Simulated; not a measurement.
## bcc Rb

All values below come from PBE (PAW).

Numerical settings: plane-wave cutoff 520 eV, 16×16×16 k mesh, Fermi–Dirac smearing 0.067 eV (set by the program), scalar-relativistic PAW data made under PBE.

Cell: measured lattice: a = 5.6990 Å, b = 5.6990 Å, c = 5.6990 Å, α = 90.00°, β = 90.00°, γ = 90.00°.

elastic constant C11: 2.89 GPa
elastic constant C12: 2.48 GPa
elastic constant C44: 1.94 GPa
Voigt–Reuss–Hill bulk modulus: 2.62 GPa
polycrystal shear modulus (Hill average): 0.85 GPa
Young modulus: 2.3 GPa
Poisson ratio: 0.354

Measured, for comparison: elastic constant C11 3.41 GPa, elastic constant C12 2.87 GPa, elastic constant C44 2.21 GPa (temperature not stated, not corrected to a static lattice; as tabulated in arXiv:1601.06701). Computed (rounded) less measured: elastic constant C11 -15 %, elastic constant C12 -14 %, elastic constant C44 -12 %.

Note: the cell isn't this level's own, so it is under some stress, which shifts stiffness and frequencies.

Elastic constants are with the ions relaxed.

The computed numbers hold no vibrational or temperature effects beyond the thermal expansion already in the measured cell. This cell is slightly stretched for PBE, which softens the constants, so their differences from measurement aren't PBE's alone.

Cost on a shared machine: about 4 core-minutes (a rough figure).
